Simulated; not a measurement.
In the unnamed program at the LDA level (PAW), KCl in the rock salt structure (Fm-3m) relaxes to a = 6.076 Å. K has 6 nearest neighbours from 3.04 Å (octahedral); Cl has 6 nearest neighbours from 3.04 Å (octahedral). Against the elements it lies at -1.99 eV/atom, with no fitted shifts.

It is gapped at this level: 5.11 eV (direct). The valence maximum lies at Γ and the conduction minimum at Γ. The electron mass is 0.41 mₑ (isotropic).

The bulk modulus is 24.2 GPa. The relaxed-ion elastic constants in GPa are C11 = 59.3, C12 = 6.8, C44 = 6.4. The elastic constants imply a Debye temperature near 253 K. Perturbation theory gives ε∞ = 2.51. Letting the ions move raises it to ε0 = 4.74. Born charges are K +1.11, Cl -1.11 e. The phonon dispersion is stable (no imaginary branch). Without the LO–TO term the highest mode at Γ lies at 161 cm^-1.

Measured, for comparison: gap (eV) 8.50 [temperature not stated; as given in David Koller, Peter Blaha, Fabien Tran, Journal of Physics Condensed Matter (2013), arXiv:1304.4470] against 5.11; a (Å) 6.248 [0 K or low temperature; as given in Klaus Doll, Hermann Stoll, Physical review. B, Condensed matter (1997), arXiv:cond-mat/9707218] against 6.076; B₀ (GPa) 19.7 [0 K or low temperature; 4 K; as given in Klaus Doll, Hermann Stoll, Physical review. B, Condensed matter (1997), arXiv:cond-mat/9707218] against 24.2. The calculation is for a static lattice.

Symmetry was held in the LDA relaxation. The references are the lowest solids computed at this level, not always the standard phases (solids in place of the gases).

Potentials: the later of the program's two PAW sets.
